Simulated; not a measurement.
**Computed properties of SnS2**

SnS2:
```
SnS2
1.0
    3.66942     0.00000     0.00000
   -1.83471     3.17782     0.00000
    0.00000     0.00000     5.80634
Sn S
1 2
Direct
  0.00000   0.00000   0.00000
  0.66667   0.33333   0.74541
  0.33333   0.66667   0.25459
```

Space group P-3m1 (No. 164), CdI2 type; conventional cell a = b = 3.669 Å, c = 5.806 Å, α = β = 90.00°, γ = 120.00°.

Method: PBE+D3(BJ) (plane waves, PAW). Structure relaxed to zero pressure with the same functional. Other levels are named where they apply.

**Cell and energy**

Volume per atom: 22.57 Å³
Density: 4.48 g/cm³
Formation energy from the elements (no fitted shifts): -0.45 eV/atom

**Electronic structure**

- Band gap = 1.22 eV (indirect)
- Valence-band maximum = on the K–Γ line, 85 % of the way from K
- Conduction-band minimum = off the standard path, at k = (0.000, 0.451, 0.323) in fractions of the reciprocal vectors
- Smallest direct gap on the standard path = 1.70 eV
- Electron effective mass = 0.24, 0.46, 0.74 mₑ (principal values)
- Electron effective mass with spin–orbit coupling = 0.24, 0.46, 0.75 mₑ (principal values)
- Hole effective mass = 0.26, 4.6, 5.5 mₑ (principal values)
- Hole effective mass with spin–orbit coupling = 0.25, 5.0, 6.9 mₑ (principal values)
- HSE06 gap on the PBE+D3(BJ) cell = 2.08 eV
- Gap with spin–orbit coupling = 1.22 eV

**Mechanics**

Bulk modulus (Birch–Murnaghan fit): 26.1 GPa
Pressure derivative B′: 11.1
Elastic constants (relaxed ions, GPa): C11 = 126, C12 = 32.7, C13 = 13.5, C14 = -1.4, C33 = 29.4, C44 = 11.0
Mechanical stability: stable (all eigenvalues of C positive)
Hill bulk and shear moduli: 35.4 and 23.0 GPa
Young's modulus: 56.6 GPa
Poisson's ratio: 0.23
Debye temperature from the elastic constants: 264 K

**Phonons**

* **Highest zone-centre frequency (without LO–TO term)**: 333 cm^-1
* **Zone-centre stability**: no imaginary mode at Γ

**Charges**

- Bader charges = Sn +1.55, S -0.78 e

Measured values beside these (the calculation is for a static lattice, so differences also hold thermal and zero-point effects unless the basis says static lattice):

| quantity | measured | PBE+D3(BJ) | basis and source |
|---|---|---|---|
| gap (eV) | 2.18 | 1.22 (1.22 with spin–orbit coupling); HSE06 2.08 | indirect; temperature not stated; as given in Joseph M. Gonzalez, Ivan I. Oleynik, Physical review. B. (2016), arXiv:1609.04381 |
| a (Å) | 3.646 | 3.669 | room temperature; as given in arXiv:1803.05430 |
| c (Å) | 5.893 | 5.806 | room temperature; as given in arXiv:1803.05430 |
| ΔH_f (eV/atom) | -0.53 | -0.45 | room temperature; 298 K; as given in Yubo Zhang, Daniil A. Kitchaev, Julia Yang et al., npj Computational Materials (2018), doi:10.1038/s41524-018-0065-z |

The cell was relaxed with PBE+D3(BJ) under the symmetry of its start. The references are the lowest solids computed at this level, not always the standard phases. Spin–orbit coupling is left out wherever it is not named.

Potentials: the later of the program's two PAW sets.
